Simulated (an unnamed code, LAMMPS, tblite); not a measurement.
**Zinc-blende CdSe, equilibrium lattice constant a**

Reference value: 6.077 Å (measured, room temperature, no zero-point or thermal correction, sources range from 6.052 to 6.084; as tabulated in arXiv:1206.3780).

| level (code) | value (Å) |
|---|---|
| BOP CdTeSe.bop.table (LAMMPS) | 6.044 |
| GFN1-xTB (tblite) | 6.195 |
| LDA (unnamed code) | 6.008 |
| PBE (unnamed code) | 6.196 |
| PBE-D3(BJ) (unnamed code) | ___ |
| r²SCAN+rVV10 (unnamed code) | ___ |
| PBE0 (unnamed code) | 6.139 |

Problem. What belongs in the gaps?

Solution. 
- PBE-D3(BJ) (unnamed code), value (Å): 6.112
- r²SCAN+rVV10 (unnamed code), value (Å): 6.102

Differences against the reference: BOP CdTeSe.bop.table -0.54 %, GFN1-xTB +1.94 %, LDA -1.14 %, PBE +1.96 %, PBE-D3(BJ) +0.58 %, r²SCAN+rVV10 +0.41 %, PBE0 +1.02 %.

Leaving aside BOP CdTeSe.bop.table, which can be fitted to such values or carry a doubt: The reference is not for a static lattice or low temperature, so close values are not ranked against it. Off by more than 1.25 % (a bound picked here): GFN1-xTB (+1.94 %), PBE (+1.96 %).

The measured value isn't corrected to a static lattice, so vibrations enter the comparison. A static lattice is as a rule a little smaller than the measured one.  BOP CdTeSe.bop.table: the potential file covers more elements than this solid holds. GFN1-xTB: the method was fitted mainly to molecules. GFN1-xTB: this level closes the gap of the solid. GFN1-xTB: the run uses a supercell at the zone centre in place of a k mesh. Cutoffs and k meshes differ between the levels. The unnamed code's density-functional and Hartree–Fock values are scalar-relativistic unless marked +SOC, with PAW data made under PBE.

Empirical potentials (BOP CdTeSe.bop.table) are fitted to chosen data, which need not cover the solid at hand: agreement can be built in, and what lay outside the fit can be far off.

Differences are worked out from the printed values.
